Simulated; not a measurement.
**YGa2: computed property card**

YGa2:
Space group P6/mmm (No. 191); a = b = 4.1726 Å, c = 4.1435 Å, α = β = 90.00°, γ = 120.00°

```tsv
atom	site	symmetry	x	y	z
Y	1a	6/mmm	0.0000	0.0000	0.0000
Ga	2d	-6m2	0.3333	0.6667	0.5000
```

Space group P6/mmm (No. 191); conventional cell a = 4.173 Å, b = 4.173 Å, c = 4.144 Å, α = 90.00°, β = 90.00°, γ = 120.00°.

Method: DFT-r²SCAN with PAW potentials. Geometry: relaxed at this level of theory. Other levels are named where they apply.

Cell and energy:

```yaml
volume_per_atom: 20.83 Å³
density: 6.07 g/cm³
Formation energy from the elements (no fitted shifts): -0.79 eV/atom
```

Electronic structure:

```yaml
electronic_character: metallic (no gap)
Density of states at the Fermi level: 0.36 states/eV per atom (mean over ±0.08 eV)
```

Measured values beside these (the calculation is for a static lattice, so differences also hold thermal and zero-point effects unless the basis says static lattice):

| quantity | measured | r²SCAN | basis and source |
|---|---|---|---|
| ΔH_f (eV/atom) | -0.71 | -0.79 | room temperature; 298 K; as given in Amanda Wang, Ryan Kingsbury, Matthew McDermott et al., Scientific Reports (2021), doi:10.1038/s41598-021-94550-5 |

The first step of the workflow began from a Materials Project structure, measured or hypothetical; the Crystallography Open Database files this formula in space group No. 191, but the cells were not matched. Its standing as an ambient phase is unchecked. Symmetry was held in the r²SCAN relaxation; whether a distortion lowers the energy is not shown. The run is not spin-polarised. Axis ratios of metals converge slowly with the k-mesh, so a and c are less sure than the volume. The references are the lowest solids computed at this level, not always the standard phases. Spin–orbit coupling is left out wherever it is not named.

Potentials: the later of the program's two PAW sets.
